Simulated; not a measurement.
**AlNH+ (triplet): correlated methods under varied settings**

What do other methods and options give for AlNH+ (triplet) at this geometry, and how long do they take?

The runs use an electronic-structure code, Gaussian basis; the settings change from run to run.

23 further runs of the same task are left out: 5 for a known fault of the program, 8 that didn't finish, 10 set aside as unsound or not needed.

### 1 What is computed

The geometry is a PBE0/def2-TZVP stationary point (not a proven minimum) of the parent state, kept for this charge and spin.

3 atoms, charge 1, spin multiplicity 3.

Atoms are counted from 1 here; the program's logs count them from 0.

Bond lengths: Al1–N2 1.909 Å, N2–H3 1.029 Å. Angles: Al1–N2–H3 108.4°.

### 2 BCCD(T) on ROHF/6-31G

Input file in.yaml:

```yaml
crystal:
  periodic: [false, false, false]
  atoms:
    - {symbol: Al, position_ang: [0.000000, -0.031887, 0.689947]}
    - {symbol: N, position_ang: [0.000000, 0.120874, -1.212902]}
    - {symbol: H, position_ang: [0.000000, -0.826124, -1.614269]}
basis:
  gaussian: {orbitals: 6-31G}
total_charge: 1
magnetization: {spin_polarized: false, initial_magnetization: 2}
correlation: {method: bccd_t, electrons: outside_noble_gas}
accuracy: high
```

The run is started by

```sh
$ dft run in.yaml --threads 1 --pin off --events-out ev --progress --plain --max-ram 2393MiB
```

Output (excerpt; [...] marks lines left out):

```text
Functional definition: HF
  name "HF"
  cite "Fock, Z. Phys. 61, 126 (1930) doi:10.1007/BF01340294"
  parent pbe
[...]
542 factors; integrals over basis functions are off by at most 3.7e-9 eV
[...]
mean field -8070.09962327 eV, -296.5706910450 hartree, gradient 3.6e-8 eV, S^2 2.000000; 6 other end points of the search recorded, 0 dependent functions left out
[...]
determinant -8070.09962327 eV, -296.5706910450 hartree, with singles and doubles -8073.63757390 eV, -296.7007083328 hartree
determinant -8068.70477038 eV, -296.5194311469 hartree, with singles and doubles -8072.05033624 eV, -296.6423784246 hartree
6 core orbitals not correlated: weight in the atoms' cores, before any rotation towards them, 1.000 or more for the frozen orbitals, at most 0.000 for the correlated occupied ones
reference -8070.09962327 eV, -296.5706910450 hartree; 5, 3 occupied and 13, 15 virtual orbitals, 542 factors
second order -2.45466334 eV of doubles, -0.12793533 eV of singles
cycle   1  -3.54574072 eV  change   -7.8e-3 eV  update   4.6e-2
[...]
cycle  27  -3.50717650 eV  change  -3.4e-10 eV  update  4.2e-10
perturbative correction -0.08555824 eV, -0.0031442072 hartree
Total energy: -8073.69235801 eV, -296.7027216115 hartree
```

Run time: 10 s. Hardware: 1 thread of Intel Xeon at 2.50GHz, shared host.

From the report: correlation -3.5927 eV; largest double amplitude 0.08.

### 3 BCCD on UHF/STO-3G

Input file in.yaml:

```yaml
crystal:
  periodic: [false, false, false]
  atoms:
    - {symbol: Al, position_ang: [0.000000, -0.031887, 0.689947]}
    - {symbol: N, position_ang: [0.000000, 0.120874, -1.212902]}
    - {symbol: H, position_ang: [0.000000, -0.826124, -1.614269]}
basis:
  gaussian: {orbitals: STO-3G}
total_charge: 1
magnetization: {spin_polarized: true, initial_magnetization: 2}
correlation: {method: bccd, electrons: outside_noble_gas}
output: {forces: true}
```

The command is unchanged.

Output (excerpt; [...] marks lines left out):

```text
Functional definition: HF
  name "HF"
  cite "Fock, Z. Phys. 61, 126 (1930) doi:10.1007/BF01340294"
  parent pbe
[...]
170 factors; integrals over basis functions are off by at most 2.4e-5 eV
[...]
mean field -7976.85334265 eV, -293.1439534369 hartree, gradient 2.2e-6 eV, S^2 2.071397; 2 other end points of the search recorded, 0 dependent functions left out
determinant -7976.85334265 eV, -293.1439534369 hartree, with singles and doubles -7978.71314081 eV, -293.2122997588 hartree
determinant -7973.92571144 eV, -293.0363649744 hartree, with singles and doubles -7975.74105041 eV, -293.1030774511 hartree
6 core orbitals not correlated: weight in the atoms' cores, before any rotation towards them, 1.000 or more for the frozen orbitals, at most 0.000 for the correlated occupied ones
reference -7976.85334265 eV, -293.1439534369 hartree; 5, 3 occupied and 4, 6 virtual orbitals, 170 factors
second order -1.12621167 eV of doubles, -0.00000000 eV of singles
cycle   1  -1.85550813 eV  change    4.3e-3 eV  update   5.7e-3
[...]
cycle  12  -1.84988967 eV  change    6.3e-8 eV  update   7.2e-7
[...]
Total energy: -7978.70323232 eV, -293.2119356284 hartree
Atom 0 at     0.000000    -0.031887     0.689947 Å, force    -0.000000     0.018001     1.888740 eV/Å
Atom 1 at     0.000000     0.120874    -1.212902 Å, force    -0.000000     3.163448    -0.199503 eV/Å
Atom 2 at     0.000000    -0.826124    -1.614269 Å, force    -0.000000    -3.181450    -1.689237 eV/Å
Dipole moment:    -0.000000    -0.220681     0.335362 e Å
```

It took 1.3 s on 1 thread of Intel Xeon at 2.50GHz, shared host.

From the report: ⟨S²⟩ of the determinant 2.071 (pure triplet: 2.00); correlation -1.8499 eV; largest double amplitude 0.11.

### 4 NEVPT2(2,5)/6-31G

Input file in.yaml:

```yaml
crystal:
  periodic: [false, false, false]
  atoms:
    - {symbol: Al, position_ang: [0.000000, -0.031887, 0.689947]}
    - {symbol: N, position_ang: [0.000000, 0.120874, -1.212902]}
    - {symbol: H, position_ang: [0.000000, -0.826124, -1.614269]}
basis:
  gaussian: {orbitals: 6-31G}
total_charge: 1
magnetization: {spin_polarized: false, initial_magnetization: 2}
hamiltonian: {pseudopotentials: {relativity: scalar}}
correlation: {method: sc_nevpt2, electrons: valence, active_space: {window: {electrons: 2, orbitals: 5}, states: [{multiplicity: 3, weights: [0.5, 1]}], root: 1}}
scf: {lower_state_search: light}
output: {forces: true}
```

The command is unchanged.

Output (excerpt; [...] marks lines left out):

```text
Functional definition: HF
  name "HF"
  cite "Fock, Z. Phys. 61, 126 (1930) doi:10.1007/BF01340294"
  parent pbe
[...]
514 factors; integrals over basis functions are off by at most 1.1e-7 eV
[...]
mean field -8081.65032273 eV, -296.9951714209 hartree, gradient 3.1e-6 eV, S^2 2.000000; 6 other end points of the search recorded, 0 dependent functions left out
reference -8081.65032273 eV, -296.9951714209 hartree; 11, 9 occupied and 13, 15 virtual orbitals, 514 factors
state -8081.49411349 eV, -296.9894308373 hartree
state -8076.95575904 eV, -296.8226493874 hartree
state -8081.49411349 eV, -296.9894308373 hartree; corrected -8084.54897939 eV, -297.1016950886 hartree
state -8076.95575904 eV, -296.8226493874 hartree; corrected -8080.05542363 eV, -296.9365599602 hartree
[...]
Total energy: -8080.05542363 eV, -296.9365599602 hartree
Relativity: scalar
Atom 0 at     0.000000    -0.031887     0.689947 Å, force     0.000000     0.033990     1.290857 eV/Å
Atom 1 at     0.000000     0.120874    -1.212902 Å, force     0.000000     0.711145    -0.698519 eV/Å
Atom 2 at     0.000000    -0.826124    -1.614269 Å, force    -0.000000    -0.745135    -0.592339 eV/Å
Dipole moment:    -0.000000    -0.283220     0.727893 e Å
```

It took 5.5 s on 1 thread of Intel Xeon at 2.50GHz, shared host.

From the report: 12 determinants; active occupations (of the averaged states) 1.00, 0.67, 0.33, 0.00, 0.00.

### 5 MRCISD+Q(4,8)/6-31G

Input file in.yaml:

```yaml
crystal:
  periodic: [false, false, false]
  atoms:
    - {symbol: Al, position_ang: [0.000000, -0.031887, 0.689947]}
    - {symbol: N, position_ang: [0.000000, 0.120874, -1.212902]}
    - {symbol: H, position_ang: [0.000000, -0.826124, -1.614269]}
basis:
  gaussian: {orbitals: 6-31G}
total_charge: 1
magnetization: {spin_polarized: false, initial_magnetization: 2}
correlation: {method: fic_mrcisd_q, electrons: outside_noble_gas, active_space: {window: {electrons: 4, orbitals: 8}}}
scf: {lower_state_search: full}
```

The command is unchanged.

Output (excerpt; [...] marks lines left out):

```text
Functional definition: HF
  name "HF"
  cite "Fock, Z. Phys. 61, 126 (1930) doi:10.1007/BF01340294"
  parent pbe
[...]
302 factors; integrals over basis functions are off by at most 2.8e-4 eV
[...]
mean field -8070.09955184 eV, -296.5706884201 hartree, gradient 3.0e-6 eV, S^2 2.000000; 11 other end points of the search recorded, 0 dependent functions left out
reference -8070.09955184 eV, -296.5706884201 hartree; 11, 9 occupied and 13, 15 virtual orbitals, 302 factors
state -8071.53747187 eV, -296.6235310066 hartree
contracted CI cycle   1: correlation 0.00000000 eV, 0.0000000000 hartree, residual 1.18e1 eV
contracted CI cycle   2: correlation -1.97908221 eV, -0.0727299296 hartree, residual 2.15e0 eV
contracted CI cycle   3: correlation -2.07056568 eV, -0.0760918852 hartree, residual 6.07e-1 eV
contracted CI cycle   4: correlation -2.07797725 eV, -0.0763642553 hartree, residual 1.77e-1 eV
contracted CI cycle   5: correlation -2.07868562 eV, -0.0763902875 hartree, residual 5.63e-2 eV
contracted CI cycle   6: correlation -2.07876458 eV, -0.0763931894 hartree, residual 2.18e-2 eV
contracted CI cycle   7: correlation -2.07877696 eV, -0.0763936443 hartree, residual 8.77e-3 eV
contracted CI cycle   8: correlation -2.07877908 eV, -0.0763937221 hartree, residual 3.70e-3 eV
contracted CI cycle   9: correlation -2.07877944 eV, -0.0763937354 hartree, residual 1.41e-3 eV
state -8071.53747187 eV, -296.6235310066 hartree; corrected -8073.69942595 eV, -296.7029813536 hartree
Total energy: -8073.69942595 eV, -296.7029813536 hartree
```

Wall time 14 s (1 thread of Intel Xeon at 2.50GHz, shared host).

From the report: 390 determinants; active occupations 1.89, 0.99, 0.99, 0.06, 0.04, 0.02, 0.00, 0.00.

### 6 CCSDTQ on ROHF/STO-3G

Input file in.yaml:

```yaml
crystal:
  periodic: [false, false, false]
  atoms:
    - {symbol: Al, position_ang: [0.000000, -0.031887, 0.689947]}
    - {symbol: N, position_ang: [0.000000, 0.120874, -1.212902]}
    - {symbol: H, position_ang: [0.000000, -0.826124, -1.614269]}
basis:
  gaussian: {orbitals: STO-3G}
total_charge: 1
magnetization: {spin_polarized: false, initial_magnetization: 2}
correlation: {method: ccsdtq, electrons: outside_noble_gas, diis_vectors: 1}
output: {forces: true}
```

The command is unchanged.

Output (excerpt; [...] marks lines left out):

```text
Functional definition: HF
  name "HF"
  cite "Fock, Z. Phys. 61, 126 (1930) doi:10.1007/BF01340294"
  parent pbe
[...]
242 factors; integrals over basis functions are off by at most 2.4e-8 eV
[...]
mean field -7976.54218671 eV, -293.1325186670 hartree, gradient 1.4e-6 eV, S^2 2.000000; 5 other end points of the search recorded, 0 dependent functions left out
[...]
determinant -7976.54218671 eV, -293.1325186670 hartree, with singles and doubles -7978.71494293 eV, -293.2123659853 hartree
determinant -7973.83262774 eV, -293.0329442116 hartree, with singles and doubles -7975.73349957 eV, -293.1027999627 hartree
6 core orbitals not correlated: weight in the atoms' cores, before any rotation towards them, 1.000 or more for the frozen orbitals, at most 0.000 for the correlated occupied ones
reference -7976.54218671 eV, -293.1325186670 hartree; 5, 3 occupied and 4, 6 virtual orbitals, 242 factors
second order -1.21988175 eV of doubles, -0.11527665 eV of singles
cycle   1  -1.78728575 eV  change   -4.5e-1 eV  update   7.7e-2
[...]
cycle  50  -2.19712698 eV  change   -1.7e-7 eV  update   3.9e-7
[...]
Total energy: -7978.73931369 eV, -293.2132615942 hartree
Atom 0 at     0.000000    -0.031887     0.689947 Å, force     0.000000     0.018506     1.752803 eV/Å
Atom 1 at     0.000000     0.120874    -1.212902 Å, force    -0.000000     3.183241    -0.075872 eV/Å
Atom 2 at     0.000000    -0.826124    -1.614269 Å, force     0.000000    -3.201747    -1.676930 eV/Å
Dipole moment:    -0.000000    -0.222647     0.347203 e Å
```

Run time: 84 s. Hardware: 1 thread of Intel Xeon at 2.50GHz, shared host; peak memory 0.26 GiB.

From the report: correlation -2.1971 eV; T1 0.052; largest double amplitude 0.11.

### 7 The runs in one table

Where basis and cores are those of an earlier FCI/6-31G run (-8073.7225 eV), and the state is the same kind, the miss against it is given.

```
                                                           level         correlated  functions  energy (eV)  from FCI (meV)   time
                                           BCCD(T) on ROHF/6-31G  outside noble gas         24   -8073.6924            30.1   10 s
                                              BCCD on UHF/STO-3G  outside noble gas         15   -7978.7032                  1.3 s
NEVPT2(2,5)/6-31G (excited root 1 of an average, relativity set)            valence         24   -8080.0554                  5.5 s
                                             MRCISD+Q(4,8)/6-31G  outside noble gas         24   -8073.6994            23.1   14 s
                                           CCSDTQ on ROHF/STO-3G  outside noble gas         15   -7978.7393                   84 s
```

### 8 Outcome

```
quantity                        value
    runs                            5
quickest    BCCD on UHF/STO-3G, 1.3 s
 slowest  CCSDTQ on ROHF/STO-3G, 84 s
```

In words: Total energies in different bases, with other cores or another treatment of relativity can't be set against each other. CCSDTQ on ROHF/STO-3G took 65 times as long as BCCD on UHF/STO-3G; the jobs differ in more than the method. Among the correlated runs with a miss given, it spans +23 to +30 meV.
